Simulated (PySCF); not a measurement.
These are TPSSh-D3(BJ)/def2-TZVP // PBE0-D3(BJ)/def2-TZVP run with PySCF 2.14.0 values and carry that method's errors.

```python
import json, numpy as np
from pyscf import gto, dft
from fastk import lowrank_exchange
atoms = """
C     -0.130625     0.021287     0.021732
S      1.647966    -0.081035    -0.005516
H     -0.486142    -0.550725    -0.843411
H     -0.550041    -0.437338     0.917954
H     -0.481160     1.047811    -0.090759
"""
def scf(charge, spin, dm0=None):
    mol = gto.M(atom=atoms, basis='def2-tzvp', ecp={}, charge=charge, spin=spin, verbose=4, max_memory=3780)
    mf = dft.KS(mol, xc='tpssh').density_fit(auxbasis="def2-universal-jkfit")
    mf.disp = 'd3bj'
    mf.grids.level = 3
    mf.conv_tol = 1e-8
    mf.max_cycle = 60
    mf.kernel(dm0)
    if not mf.converged:
        mf = mf.newton().run(mf.mo_coeff, mf.mo_occ).undo_soscf()
    return mf
mf = scf(0, 1)
lowrank_exchange(mf)  # same exchange matrices as the stock routine, built faster for response steps
mo, _, stable, _ = mf.stability(return_status=True)
if not stable:
    mf.kernel(mf.make_rdm1(mo, mf.mo_occ))
e, occ = np.ravel(mf.mo_energy), np.ravel(mf.mo_occ)
ev = 27.211386245988
occupied, empty = np.sort(e[occ > 0]) * ev, np.sort(e[occ == 0]) * ev
print("highest occupied levels (eV):", np.round(occupied[-6:], 3))
print("lowest empty levels (eV):", np.round(empty[:6], 3))
res = dict(converged=bool(mf.converged), energy=mf.e_tot, dispersion=float(mf.get_dispersion()) if mf.do_disp() else 0.0, nlc=bool(mf.do_nlc()), nao=mf.mol.nao, cycles=mf.cycles,
           occupied=occupied[-8:].tolist(), empty=empty[:8].tolist(), dipole=mf.dip_moment().tolist(), s2=float(mf.spin_square()[0]),
           mulliken=mf.mulliken_pop(verbose=3)[1].tolist(), meta_lowdin=mf.mulliken_meta(verbose=3)[1].tolist())
res["spin_pop"] = mf.mulliken_spin_pop(verbose=3)[1].tolist()
json.dump(res, open("result.json", "w"))
```

Output (fastk is a local helper that only speeds up exchange builds; the second block of atomic charges is the meta-Löwdin one):

```
nuclear repulsion = 48.7656572122912
number of shells = 36
number of NR pGTOs = 133
number of NR cGTOs = 86
basis = def2-tzvp
ecp = {}

******** <class 'pyscf.df.df_jk.DFUKS'> ********
method = DFUKS
initial guess = minao
damping factor = 0
level_shift factor = 0
DIIS = <class 'pyscf.scf.diis.CDIIS'>
diis_start_cycle = 1
diis_space = 8
diis_damp = 0
SCF conv_tol = 1e-08
SCF conv_tol_grad = None
SCF max_cycles = 60
direct_scf = False
number electrons alpha = 13  beta = 12
XC library pyscf.dft.libxc version 7.1.2
    S. Lehtola, C. Steigemann, M. J. T. Oliveira, and M. A. L. Marques,  SoftwareX 7, 1–5 (2018)
XC functionals = tpssh
    V. N. Staroverov, G. E. Scuseria, J. Tao, and J. P. Perdew,  J. Chem. Phys. 119, 12129 (2003)
radial grids:
    Treutler-Ahlrichs [JCP 102, 346 (1995); DOI:10.1063/1.469408] (M4) radial grids

becke partition: Becke, JCP 88, 2547 (1988); DOI:10.1063/1.454033
grids dens level: 3
symmetrized grids: False
small_rho_cutoff = 0
tot grids = 62424
******** <class 'pyscf.df.df.DF'> ********
auxbasis = def2-universal-jkfit
Calc dispersion correction with DFTD3.
Parameters: xc=tpssh, version=d3bj, atm=False
init E= -438.060455622188
  alpha nocc = 13  HOMO = -0.261475931493902  LUMO = -0.0150765525883365
  beta  nocc = 12  HOMO = -0.263749975615353  LUMO = -0.261475931493903

WARN: HOMO -0.261475931493902 >= LUMO -0.261475931493903

cycle= 1 E= -438.094642787765  delta_E= -0.0342  |g|= 0.159  |ddm|= 1.13
  alpha nocc = 13  HOMO = -0.206135531465286  LUMO = 0.0474740448410955
  beta  nocc = 12  HOMO = -0.192952228457617  LUMO = -0.14462481352836
  HOMO = -0.192952228458  LUMO = -0.144624813528  gap/eV = 1.31506
cycle= 2 E= -438.096587005146  delta_E= -0.00194  |g|= 0.158  |ddm|= 0.243
  alpha nocc = 13  HOMO = -0.227140113266209  LUMO = 0.031878759180529
  beta  nocc = 12  HOMO = -0.214621284878096  LUMO = -0.16089849434146
  HOMO = -0.214621284878  LUMO = -0.160898494341  gap/eV = 1.46187
cycle= 3 E= -438.108784603423  delta_E= -0.0122  |g|= 0.0359  |ddm|= 0.118
  alpha nocc = 13  HOMO = -0.23356074747165  LUMO = 0.0330879423413606
  beta  nocc = 12  HOMO = -0.22186830901548  LUMO = -0.163406693162457
  HOMO = -0.221868309015  LUMO = -0.163406693162  gap/eV = 1.59082
cycle= 4 E= -438.109447741968  delta_E= -0.000663  |g|= 0.015  |ddm|= 0.0431
  alpha nocc = 13  HOMO = -0.229767314048818  LUMO = 0.0336967576792162
  beta  nocc = 12  HOMO = -0.218304932034918  LUMO = -0.158562687613667
  HOMO = -0.218304932035  LUMO = -0.158562687614  gap/eV = 1.62567
cycle= 5 E= -438.109585584013  delta_E= -0.000138  |g|= 0.00287  |ddm|= 0.016
  alpha nocc = 13  HOMO = -0.230162377484145  LUMO = 0.0335775417863466
  beta  nocc = 12  HOMO = -0.218836206194439  LUMO = -0.158421040364754
  HOMO = -0.218836206194  LUMO = -0.158421040365  gap/eV = 1.64398
cycle= 6 E= -438.109589318067  delta_E= -3.73e-06  |g|= 0.000857  |ddm|= 0.00304
  alpha nocc = 13  HOMO = -0.229956611397501  LUMO = 0.0336187729069195
  beta  nocc = 12  HOMO = -0.218647566920101  LUMO = -0.158190238781348
  HOMO = -0.21864756692  LUMO = -0.158190238781  gap/eV = 1.64513
cycle= 7 E= -438.109589749133  delta_E= -4.31e-07  |g|= 0.000232  |ddm|= 0.000908
  alpha nocc = 13  HOMO = -0.230002396601488  LUMO = 0.0336124323104343
  beta  nocc = 12  HOMO = -0.218691747966059  LUMO = -0.158216691231939
  HOMO = -0.218691747966  LUMO = -0.158216691232  gap/eV = 1.64561
cycle= 8 E= -438.109589789553  delta_E= -4.04e-08  |g|= 4.66e-05  |ddm|= 0.000275
  alpha nocc = 13  HOMO = -0.230005071583637  LUMO = 0.0336127209194181
  beta  nocc = 12  HOMO = -0.218691388843883  LUMO = -0.158216165898786
  HOMO = -0.218691388844  LUMO = -0.158216165899  gap/eV = 1.64561
cycle= 9 E= -438.109589791385  delta_E= -1.83e-09  |g|= 2.7e-05  |ddm|= 6.92e-05
  alpha nocc = 13  HOMO = -0.23000192710537  LUMO = 0.0336138014821685
  beta  nocc = 12  HOMO = -0.218687152334635  LUMO = -0.158212843967579
  HOMO = -0.218687152335  LUMO = -0.158212843968  gap/eV = 1.64559
Extra cycle  E= -438.10958979152  delta_E= -1.34e-10  |g|= 2.64e-05  |ddm|= 4.33e-05
converged SCF energy = -438.10958979152  <S^2> = 0.75546438  2S+1 = 2.0054569
uhf_internal: lowest eigs of H = [0.00414739 0.27274274 0.36692046]
<class 'pyscf.df.df_jk.DFUKS'> wavefunction is stable in the internal stability analysis
highest occupied levels (eV): [-11.36   -9.746  -9.466  -7.439  -6.259  -5.951]
lowest empty levels (eV): [-4.305  0.68   0.915  1.805  1.975  2.528]
Calc dispersion correction with DFTD3.
Parameters: xc=tpssh, version=d3bj, atm=False
Dipole moment(X, Y, Z, Debye): -1.74955,  0.05174, -0.04292
 ** Mulliken atomic charges   ( Nelec_alpha | Nelec_beta ) **
charge of  0C =     -0.32711  (     3.14230      3.18482 )
charge of  1S =     -0.11549  (     8.54620      7.56929 )
charge of  2H =      0.15126  (     0.44706      0.40169 )
charge of  3H =      0.14572  (     0.43231      0.42198 )
charge of  4H =      0.14563  (     0.43214      0.42223 )
 ** Mulliken pop alpha/beta on meta-lowdin orthogonal AOs **
 ** Mulliken atomic charges   ( Nelec_alpha | Nelec_beta ) **
charge of  0C =     -0.38757  (     3.18285      3.20473 )
charge of  1S =     -0.01682  (     8.48976      7.52706 )
charge of  2H =      0.14598  (     0.44764      0.40639 )
charge of  3H =      0.12930  (     0.43992      0.43077 )
charge of  4H =      0.12911  (     0.43984      0.43105 )
 ** Mulliken Spin Density (per atom)  **
spin density of  0 C =     -0.04252
spin density of  1 S =      0.97691
spin density of  2 H =      0.04537
spin density of  3 H =      0.01033
spin density of  4 H =      0.00991
```

Cost: very roughly 90 core-seconds.
